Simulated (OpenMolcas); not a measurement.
# C2H5F (SMILES CCF): Slater/def2-TZVP

Aim: the energy change on altering one bond length of C2H5F at Slater/def2-TZVP, from 2 runs. 

Program for the calculation: OpenMolcas 26.06.

9 further runs of the same task are left out: 9 set aside as unsound or not needed.

**Measured values to compare with.**

NIST CCCBDB quotes, for the gas: dipole moment 1.96 D.

The runs below are set against these values where they give the same quantity.

**1. The molecule**

C2H5F has 8 atoms, charge 0, and is taken as a singlet. SMILES: `CCF`. Geometry: relaxed at PBE0-D4/def2-TZVP.

Bond lengths: C1–C2 1.504 Å, C2–F3 1.386 Å, C1–H4 1.093 Å, C1–H5 1.092 Å, C1–H6 1.091 Å, C2–H7 1.094 Å, C2–H8 1.094 Å. Some angles: C1–C2–F3 110.1°, C1–C2–H7 111.6°, C1–C2–H8 111.6°, F3–C2–H7 107.4°, F3–C2–H8 107.4°, C2–C1–H4 109.9°, C2–C1–H5 110.8°, C2–C1–H6 110.8°, H7–C2–H8 108.6°, H4–C1–H5 108.4°.

**2. Energy and forces at Slater/def2-TZVP**

The input, job.input:

```
>>> EXPORT MOLCAS_PRINT=2
&GATEWAY
BasLib
$CurrDir
Coord
8
bohr
C     -0.81579477     1.07128574    -0.50002153
C      0.71507237    -1.13213492     0.43558187
F      3.14318146    -0.35224495     1.03273533
H     -2.72857555     0.44862098    -0.96867361
H      0.03514891     1.88689154    -2.19283820
H     -0.94542998     2.53790219     0.94448512
H      0.87683292    -2.61065664    -1.00117690
H     -0.10639158    -1.95775627     2.14446121
Basis
def2-TZVP
Group
NoSym
&SEWARD
&SCF
KSDFT
HFS
Thresholds
1e-06 0.001 0.001 0.01
PrOrbitals
0
&ALASKA
```

The basis set def2-TZVP is read from a file made from the Basis Set Exchange's data (not shown).

Run with:

```sh
$ export MOLCAS_MEM=1860
$ pymolcas job.input > job.log
```

What it wrote:

```text
--- Start Module: gateway ---
[...]
--- Stop Module: gateway /rc=_RC_ALL_IS_WELL_ ---
[...]
      Basis functions          123
[...]
--- Start Module: scf ---
[...]
       Convergence after   9 Iterations
[...]
::    Total KS-DFT energy                            -176.0467469897
[...]
      Total spin, S                                     0.0000000000
[...]
      Total electronic charge=   26.000000
      Total            charge=   -0.000000
[...]
      Dipole Moment (debye):
      Origin of the operator (angstrom)=    0.6127   -0.0784    0.1957
                   X= -1.6587E+00               Y= -3.1827E-01               Z= -4.5241E-01           Total=  1.7485E+00
      Quadrupole Moment (debye*angstrom):
[...]
--- Stop Module: scf /rc=_RC_ALL_IS_WELL_ ---
[...]
--- Start Module: alaska ---
[...]
 *              Molecular gradients               *
 **************************************************
  Irreducible representation: a
 ------------------------------------------------------------------------------------------
                              X                       Y                       Z
 ------------------------------------------------------------------------------------------
  C1               -5.32889921661539E-03    8.09993663422404E-03   -3.29239991357966E-03
  C2               -9.07508763781095E-05   -1.02864464696446E-02    2.06988291972410E-03
  F3               -1.13117375433553E-02   -4.04818018296638E-03   -2.69068043666465E-03
  H4                1.55388247120101E-02    4.53880916551019E-03    3.91459498881097E-03
  H5               -6.82430138199430E-03   -6.56937967534255E-03    1.37809447278361E-02
  H6                1.14883601575355E-03   -1.18920004391607E-02   -1.17655188765258E-02
  H7               -7.66253187126656E-04    1.28700939766073E-02    1.24364087078446E-02
  H8                7.63428147775969E-03    7.28716699075282E-03   -1.44532321174369E-02
[...]
--- Stop Module: alaska /rc=_RC_ALL_IS_WELL_ ---
[...]
```

Wall time 20 s (1 thread of Arm Neoverse V2, shared host); peak memory 0.8 GiB.

**3. The distorted shape, same level**

The input, job.inp:

```
&GATEWAY
 BasLib = $CurrDir
 Coord
 8
 bohr
 C      2.05342743     2.00529988     0.20296981
 C      3.58429456    -0.19812078     1.13857322
 F      6.01240366     0.58176920     1.73572667
 H     -2.72857555     0.44862098    -0.96867361
 H      2.90437110     2.82090568    -1.48984685
 H      1.92379222     3.47191633     1.64747646
 H      3.74605512    -1.67664250    -0.29818555
 H      2.76283062    -1.02374212     2.84745255
 Basis = def2-TZVP
 Group = NoSym

&SEWARD

&SCF
 KSDFT = HFS
 Thresholds = 1e-06 0.001 0.001 0.01
 PrOrbitals = 0

&ALASKA
```

The basis set def2-TZVP is read from a file made from the Basis Set Exchange's data (not shown).

Run with:

```sh
$ export MOLCAS_MEM=1860
$ pymolcas job.inp > job.log
```

What it wrote:

```text
--- Start Module: gateway ---
[...]
--- Stop Module: gateway /rc=_RC_ALL_IS_WELL_ ---
[...]
      Basis functions          123
[...]
--- Start Module: scf ---
[...]
       Convergence after  25 Iterations
[...]
::    Total KS-DFT energy                            -175.8679903326
[...]
      Total spin, S                                     0.0000000000
[...]
      Total electronic charge=   26.000000
      Total            charge=   -0.000000
[...]
      Dipole Moment (debye):
      Origin of the operator (angstrom)=    2.0991    0.4055    0.5599
                   X= -2.0454E-01               Y= -9.4054E-02               Z= -4.4447E-02           Total=  2.2948E-01
      Quadrupole Moment (debye*angstrom):
[...]
--- Stop Module: scf /rc=_RC_ALL_IS_WELL_ ---
[...]
--- Start Module: alaska ---
[...]
 *              Molecular gradients               *
 **************************************************
  Irreducible representation: a
 ------------------------------------------------------------------------------------------
                              X                       Y                       Z
 ------------------------------------------------------------------------------------------
  C1               -9.79195785114495E-03    9.35475844993316E-03   -4.94548821668372E-03
  C2                2.12372048028637E-02    8.18434147680236E-03    4.90314610141296E-03
  F3               -1.07189400476599E-02   -1.31103341438694E-02   -6.25256420130782E-04
  H4               -3.09759014875763E-02   -9.78638207556243E-03   -7.65123009688951E-03
  H5                6.95377945966236E-03   -3.08004114942451E-03    2.19688840675665E-02
  H6                1.74528910493717E-02   -1.00790078641162E-02   -1.16535074165820E-02
  H7               -1.04446666174358E-03    1.18940754817323E-02    1.16967506726553E-02
  H8                6.88739073632871E-03    6.62258982452157E-03   -1.36932986913365E-02
[...]
--- Stop Module: alaska /rc=_RC_ALL_IS_WELL_ ---
[...]
```

Wall time 33 s (1 thread of Arm Neoverse V2, shared host); peak memory 0.8 GiB.

**4. What came out**

Level: Slater/def2-TZVP.

| quantity | value |
| --- | --- |
| first shape: total energy | -176.04675 Eh |
| first shape: dipole moment | 1.75 D |
| first shape: HOMO energy | -6.36 eV |
| first shape: LUMO energy | 1.35 eV |
| first shape: HOMO–LUMO gap | 7.71 eV |
| first shape: largest force on an atom | 0.921 eV/Å |
| distorted shape: total energy | -175.86799 Eh |
| distorted shape: dipole moment | 0.23 D |
| distorted shape: HOMO energy | -5.43 eV |
| distorted shape: LUMO energy | -3.81 eV |
| distorted shape: HOMO–LUMO gap | 1.62 eV |
| distorted shape: largest force on an atom | 1.716 eV/Å |
| energy change with the C1–H4 bond stretched from 1.093 to 2.732 Å | 4.864 eV |

In words: One bond (distorted shape) is far stretched, which a spin-restricted single reference describes badly; a broken-symmetry solution may lie lower. With the C1–H4 bond stretched from 1.093 to 2.732 Å the energy rises by 4.86 eV (112 kcal/mol). The first shape isn't relaxed at this level, so the change isn't measured from a minimum. A restricted reference can't describe the breaking bond well at this length. The largest force (first shape) is 0.92 eV/Å: the shape isn't a stationary point for this species at this level. The measured dipole moment is 1.96 D (NIST CCCBDB); the computed value is 0.21 D (11 %) too low. Mulliken charges (distorted shape) run from -0.33 on C1 to +0.17 on H5.
